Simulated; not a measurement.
# B2H2 (triplet): correlated methods under varied settings at scale of all distances = 1.100

Aim: run B2H2 (triplet) at one geometry under a spread of methods and options, and see what each costs and gives.

Program: an electronic-structure code, Gaussian basis. Level of theory: the settings change from run to run. These are calculated values, not measurements.

19 further runs of the same task are left out: 2 for a mislabelled method, 13 that didn't finish, 4 set aside as unsound or not needed.

## 1. What is computed

The geometry derives from a PBE0/def2-TZVP stationary point (not a proven minimum). All distances are scaled together.

4 atoms, charge 0, spin multiplicity 3.

Atoms are counted from 1 here; the program's logs count them from 0.

Bond lengths: B1–B2 1.744 Å, B1–H3 1.317 Å, B1–H4 1.317 Å. Angles: B2–B1–H3 118.9°, B2–B1–H4 118.9°, H3–B1–H4 122.2°.

## 2. MRCISD+Q(relaxed)(2,7)/STO-3G

Input file in.yaml:

```yaml
crystal:
  periodic: [false, false, false]
  atoms:
    - {symbol: B, position_ang: [0.000000, 0.000000, 0.743191]}
    - {symbol: B, position_ang: [0.000000, 0.000000, -1.000399]}
    - {symbol: H, position_ang: [0.000000, 1.152655, 1.379389]}
    - {symbol: H, position_ang: [0.000000, -1.152655, 1.379389]}
basis:
  gaussian: {orbitals: STO-3G}
magnetization: {spin_polarized: false, initial_magnetization: 2}
correlation: {method: fic_mrcisd_q_relaxed, electrons: all, active_space: {window: {electrons: 2, orbitals: 7}}}
```

Started as:

```
$ dft run in.yaml --threads 1 --pin off --events-out ev --progress --plain --max-ram 2393MiB
```

Output (excerpt; [...] marks lines left out):

```text
Functional definition: HF
  name "HF"
  cite "Fock, Z. Phys. 61, 126 (1930) doi:10.1007/BF01340294"
  parent pbe
[...]
153 factors; integrals over basis functions are off by at most 1.8e-4 eV
[...]
mean field -1351.99736812 eV, -49.6849868616 hartree, gradient 2.3e-6 eV, S^2 2.000000; 7 other end points of the search recorded, 0 dependent functions left out
reference -1351.99736812 eV, -49.6849868616 hartree; 7, 5 occupied and 5, 7 virtual orbitals, 153 factors
state -1352.04785493 eV, -49.6868422176 hartree
contracted CI cycle   1: correlation 0.00000000 eV, 0.0000000000 hartree, residual 9.36e0 eV
contracted CI cycle   2: correlation -2.00303979 eV, -0.0736103546 hartree, residual 2.72e0 eV
contracted CI cycle   3: correlation -2.18293566 eV, -0.0802214058 hartree, residual 8.32e-1 eV
contracted CI cycle   4: correlation -2.20295577 eV, -0.0809571313 hartree, residual 3.16e-1 eV
contracted CI cycle   5: correlation -2.20566854 eV, -0.0810568236 hartree, residual 1.36e-1 eV
contracted CI cycle   6: correlation -2.20618909 eV, -0.0810759536 hartree, residual 4.89e-2 eV
contracted CI cycle   7: correlation -2.20624025 eV, -0.0810778338 hartree, residual 1.46e-2 eV
contracted CI cycle   8: correlation -2.20624434 eV, -0.0810779840 hartree, residual 5.17e-3 eV
contracted CI cycle   9: correlation -2.20624497 eV, -0.0810780073 hartree, residual 1.88e-3 eV
contracted CI cycle  10: correlation -2.20624504 eV, -0.0810780097 hartree, residual 6.18e-4 eV
state -1352.04785493 eV, -49.6868422176 hartree; corrected -1354.42029655 eV, -49.7740278390 hartree
Total energy: -1354.42029655 eV, -49.7740278390 hartree
```

Run time: 0.76 s. Hardware: 1 thread of Arm Neoverse V1, shared host.

From the report: 12 determinants; active occupations 1.00, 1.00, 0.00, 0.00, 0.00, 0.00, 0.00.

## 3. CCSD on ROHF/6-31G

in.yaml: that of step 2 with these lines changed.

```diff
@@ -8,4 +8,4 @@
 basis:
-  gaussian: {orbitals: STO-3G}
+  gaussian: {orbitals: 6-31G}
 magnetization: {spin_polarized: false, initial_magnetization: 2}
-correlation: {method: fic_mrcisd_q_relaxed, electrons: all, active_space: {window: {electrons: 2, orbitals: 7}}}
+correlation: {method: ccsd, electrons: outside_noble_gas}
```

Launched as before.

Output (excerpt; [...] marks lines left out):

```text
Functional definition: HF
  name "HF"
  cite "Fock, Z. Phys. 61, 126 (1930) doi:10.1007/BF01340294"
  parent pbe
[...]
316 factors; integrals over basis functions are off by at most 3.1e-4 eV
[...]
mean field -1370.14884567 eV, -50.3520413581 hartree, gradient 1.9e-6 eV, S^2 2.000000; 4 other end points of the search recorded, 0 dependent functions left out
determinant -1370.14884567 eV, -50.3520413581 hartree, with singles and doubles -1373.03113973 eV, -50.4579637110 hartree
determinant -1369.13428060 eV, -50.3147567795 hartree, with singles and doubles -1371.68213668 eV, -50.4083887635 hartree
determinant -1366.85214734 eV, -50.2308899290 hartree, with singles and doubles -1370.24804448 eV, -50.3556868473 hartree
2 core orbitals not correlated: weight in the atoms' cores, before any rotation towards them, 1.000 or more for the frozen orbitals, at most 0.000 for the correlated occupied ones
reference -1370.14884567 eV, -50.3520413581 hartree; 5, 3 occupied and 15, 17 virtual orbitals, 316 factors
second order -2.08620592 eV of doubles, -0.00939511 eV of singles
cycle   1  -2.88229024 eV  change    3.8e-6 eV  update   9.0e-4
[...]
cycle   8  -2.88222502 eV  change    9.6e-7 eV  update   1.7e-6
Total energy: -1373.03107069 eV, -50.4579611740 hartree
```

It took 0.61 s on 1 thread of Arm Neoverse V1, shared host.

From the report: correlation -2.8822 eV; T1 0.039; largest double amplitude 0.09.

## 4. CASSCF(2,6)/6-31G*

in.yaml: that of step 3 with these lines changed.

```diff
@@ -8,4 +8,5 @@
 basis:
-  gaussian: {orbitals: 6-31G}
+  gaussian: {orbitals: "6-31G*"}
 magnetization: {spin_polarized: false, initial_magnetization: 2}
-correlation: {method: ccsd, electrons: outside_noble_gas}
+correlation: {active_space: {window: {electrons: 2, orbitals: 6}}}
+accuracy: high
```

Same command.

Output:

```text
Functional definition: HF
  name "HF"
  cite "Fock, Z. Phys. 61, 126 (1930) doi:10.1007/BF01340294"
  parent pbe
  exchange = exact_x
  correlation = 0
700 factors; integrals over basis functions are off by at most 3.0e-9 eV
mean field evaluation 1: about -1368.7742 eV, gradient 1.1e1 eV
mean field evaluation 2: about -1368.7763 eV, gradient 1.1e1 eV
mean field evaluation 4: about -1370.2138 eV, gradient 2.5e0 eV
mean field evaluation 8: about -1370.5084 eV, gradient 1.2e-1 eV
mean field evaluation 16: about -1370.5091 eV, gradient 1.9e-8 eV
mean field -1370.50909501 eV, -50.3652802772 hartree, gradient 2.0e-8 eV, S^2 2.000000; 2 other end points of the search recorded, 0 dependent functions left out
reference -1370.50909501 eV, -50.3652802772 hartree; 7, 5 occupied and 27, 29 virtual orbitals, 700 factors
state -1370.67085056 eV, -50.3712246838 hartree
Total energy: -1370.67085056 eV, -50.3712246838 hartree
```

Wall time 2.1 s (1 thread of Arm Neoverse V1, shared host).

From the report: 36 determinants; active occupations 1.00, 1.00, 0.00, 0.00, 0.00, 0.00.

## 5. NEVPT2(4,5)/cc-pVDZ

in.yaml: that of step 4 with these lines changed.

```diff
@@ -8,5 +8,4 @@
 basis:
-  gaussian: {orbitals: "6-31G*"}
+  gaussian: {orbitals: cc-pVDZ}
 magnetization: {spin_polarized: false, initial_magnetization: 2}
-correlation: {active_space: {window: {electrons: 2, orbitals: 6}}}
-accuracy: high
+correlation: {method: sc_nevpt2, electrons: outside_noble_gas, active_space: {window: {electrons: 4, orbitals: 5}}}
```

Same command.

Output:

```text
Functional definition: HF
  name "HF"
  cite "Fock, Z. Phys. 61, 126 (1930) doi:10.1007/BF01340294"
  parent pbe
  exchange = exact_x
  correlation = 0
350 factors; integrals over basis functions are off by at most 9.7e-4 eV
mean field evaluation 1: about -1368.9456 eV, gradient 1.1e1 eV
mean field evaluation 2: about -1368.9467 eV, gradient 1.1e1 eV
mean field evaluation 4: about -1370.4298 eV, gradient 2.4e0 eV
mean field evaluation 8: about -1370.7229 eV, gradient 1.2e-1 eV
mean field evaluation 16: about -1370.7221 eV, gradient 3.6e-1 eV
mean field -1370.72319882 eV, -50.3731484472 hartree, gradient 8.7e-7 eV, S^2 2.000000; 2 other end points of the search recorded, 0 dependent functions left out
reference -1370.72319882 eV, -50.3731484472 hartree; 7, 5 occupied and 31, 33 virtual orbitals, 350 factors
state -1371.30444652 eV, -50.3945089060 hartree
state -1371.30444652 eV, -50.3945089060 hartree; corrected -1374.02402528 eV, -50.4944515820 hartree
Total energy: -1374.02402528 eV, -50.4944515820 hartree
```

It took 1.4 s on 1 thread of Arm Neoverse V1, shared host.

From the report: 48 determinants; active occupations 1.97, 1.00, 1.00, 0.02, 0.01.

## 6. CASSCF(4,5)/cc-pVDZ

in.yaml: that of step 5 with these lines changed.

```diff
@@ -10,2 +10,3 @@
 magnetization: {spin_polarized: false, initial_magnetization: 2}
-correlation: {method: sc_nevpt2, electrons: outside_noble_gas, active_space: {window: {electrons: 4, orbitals: 5}}}
+correlation: {active_space: {window: {electrons: 4, orbitals: 5}}}
+accuracy: high
```

Same command.

Output:

```text
Functional definition: HF
  name "HF"
  cite "Fock, Z. Phys. 61, 126 (1930) doi:10.1007/BF01340294"
  parent pbe
  exchange = exact_x
  correlation = 0
821 factors; integrals over basis functions are off by at most 3.2e-9 eV
mean field evaluation 1: about -1368.9456 eV, gradient 1.1e1 eV
mean field evaluation 2: about -1368.9467 eV, gradient 1.1e1 eV
mean field evaluation 4: about -1370.4298 eV, gradient 2.4e0 eV
mean field evaluation 8: about -1370.7229 eV, gradient 1.2e-1 eV
mean field evaluation 16: about -1370.1755 eV, gradient 2.6e0 eV
mean field -1370.72320422 eV, -50.3731486457 hartree, gradient 2.7e-8 eV, S^2 2.000000; 2 other end points of the search recorded, 0 dependent functions left out
reference -1370.72320422 eV, -50.3731486457 hartree; 7, 5 occupied and 31, 33 virtual orbitals, 821 factors
state -1371.30454956 eV, -50.3945126928 hartree
Total energy: -1371.30454956 eV, -50.3945126928 hartree
```

Run time: 2.5 s. Hardware: 1 thread of Arm Neoverse V1, shared host.

From the report: 100 determinants; active occupations 1.97, 1.00, 1.00, 0.02, 0.01.

## 7. CCSDT/cc-pVDZ

in.yaml: that of step 6 with these lines changed.

```diff
@@ -9,4 +9,4 @@
   gaussian: {orbitals: cc-pVDZ}
-magnetization: {spin_polarized: false, initial_magnetization: 2}
-correlation: {active_space: {window: {electrons: 4, orbitals: 5}}}
-accuracy: high
+magnetization: {spin_polarized: true, initial_magnetization: 2}
+hamiltonian: {xc: {name: PBE0}}
+correlation: {method: ccsdt, electrons: valence, diis_vectors: 12}
```

Launched as before.

Output (excerpt; [...] marks lines left out):

```text
Functional definition: PBE0
  name "PBE0"
  cite "Adamo & Barone, J. Chem. Phys. 110, 6158 (1999) doi:10.1063/1.478522"
  cite "Perdew, Burke & Ernzerhof, Phys. Rev. Lett. 77, 3865 (1996) doi:10.1103/PhysRevLett.77.3865"
  parent pbe
[...]
699 factors; integrals over basis functions are off by at most 1.7e-7 eV
[...]
mean field -1377.68315015 eV, -50.6289219410 hartree, gradient 3.7e-6 eV, S^2 2.003707; 3 other end points of the search recorded, 0 dependent functions left out
2 core orbitals not correlated: weight in the atoms' cores, before any rotation towards them, 1.000 or more for the frozen orbitals, at most 0.000 for the correlated occupied ones
reference -1370.46591709 eV, -50.3636935180 hartree; 5, 3 occupied and 31, 33 virtual orbitals, 699 factors
second order -3.63483914 eV of doubles, -0.15214834 eV of singles
cycle   1  -4.29407817 eV  change   -5.1e-1 eV  update   7.1e-2
[...]
cycle  17  -4.71833382 eV  change   -6.9e-7 eV  update   5.6e-7
Total energy: -1375.18425091 eV, -50.5370890876 hartree
```

It took 6 s on 1 thread of Arm Neoverse V1, shared host.

From the report: ⟨S²⟩ of the determinant 2.004 (pure triplet: 2.00); correlation -4.7183 eV; T1 0.014; largest double amplitude 0.09. The orbitals are Kohn-Sham ones, so correlation energy and T1 don't compare with those on Hartree-Fock orbitals.

## 8. All runs side by side

Where basis and cores are those of an earlier UCCSDT(Q)/cc-pVDZ run (-1375.2165 eV), and the state is the same kind, the miss against it is given.

| level | correlated | functions | energy (eV) | from UCCSDT(Q) (meV) | time |
| --- | --- | --- | --- | --- | --- |
| MRCISD+Q(relaxed)(2,7)/STO-3G | all | 12 | -1354.4203 |  | 0.76 s |
| CCSD on ROHF/6-31G | outside noble gas | 22 | -1373.0311 |  | 0.61 s |
| CASSCF(2,6)/6-31G* |  | 34 | -1370.6709 |  | 2.1 s |
| NEVPT2(4,5)/cc-pVDZ | outside noble gas | 38 | -1374.0240 | 1192.5 | 1.4 s |
| CASSCF(4,5)/cc-pVDZ |  | 38 | -1371.3045 | 3912.0 | 2.5 s |
| CCSDT/cc-pVDZ (on PBE0 orbitals) | valence | 38 | -1375.1843 | 32.3 | 6 s |

## 9. What came out

| quantity | value |
| --- | --- |
| runs | 6 |
| quickest | CCSD on ROHF/6-31G, 0.61 s |
| slowest | CCSDT/cc-pVDZ (on PBE0 orbitals), 6 s |

In words: Total energies in different bases, with other cores or another treatment of relativity can't be set against each other. CCSDT/cc-pVDZ (on PBE0 orbitals) took 10 times as long as CCSD on ROHF/6-31G; the jobs differ in more than the method. Among the correlated runs with a miss given, it spans +32 to +1192 meV. Hartree-Fock, CASSCF and CASCI lack dynamic correlation by design. Cores frozen from Kohn-Sham orbitals shift the total energy.
